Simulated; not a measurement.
According to the unnamed program at the PBEsol level (PAW), CsI in the CsCl type structure (Pm-3m) relaxes to a = 4.507 Å. Cs has 8 nearest neighbours from 3.90 Å (cubic); I has 8 nearest neighbours from 3.90 Å (cubic). Its formation energy from the elements is -1543 meV/atom, with no fitted shifts.

The Kohn–Sham gap is 3.85 eV (indirect). The valence maximum lies at M and the conduction minimum at Γ. HSE06 on the same cell gives 5.04 eV. Gap from PBEsol with spin–orbit coupling: 3.59 eV. Electrons at the band edge weigh 0.27 mₑ (isotropic). The hole mass is 0.37, 2.6, 2.6 mₑ (principal values).

The bulk modulus is 128 kbar.

Measured, for comparison: gap (eV) 6.20 [temperature not stated; as given in arXiv:cond-mat/9809176] against 3.85 (3.59 with spin–orbit coupling); HSE06 5.04; ΔH_f (eV/atom) -1.80 [room temperature; 298 K; as given in Amanda Wang, Ryan Kingsbury, Matthew McDermott et al., Scientific Reports (2021), doi:10.1038/s41598-021-94550-5] against -1.54. The calculation is for a static lattice.

Symmetry was held in the PBEsol relaxation. The references are the lowest solids computed at this level, not always the standard phases. Scalar-relativistic: spin–orbit coupling is off unless named, which matters more the heavier the elements.

Potentials: the later of the program's two PAW sets.
